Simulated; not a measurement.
Q: MgSe (rock salt, Fm-3m) is relaxed with PBEsol (plane waves, PAW). What lattice parameters of the conventional cell result?

A: a = 5.449 Å.

Q: Is it a metal or does it have a gap at this level?

A: A gap of 1.78 eV, indirect.

Measured, for comparison: a (Å) 5.460 [room temperature; as given in M J Lucero, T M Henderson, G E Scuseria, Journal of Physics Condensed Matter (2012), arXiv:1111.4515] against 5.449. The calculation is for a static lattice.

The cell was relaxed with PBEsol under the symmetry of its start. Scalar-relativistic: spin–orbit coupling is off unless named, which matters more the heavier the elements.

Potentials: the later of the program's two PAW sets.
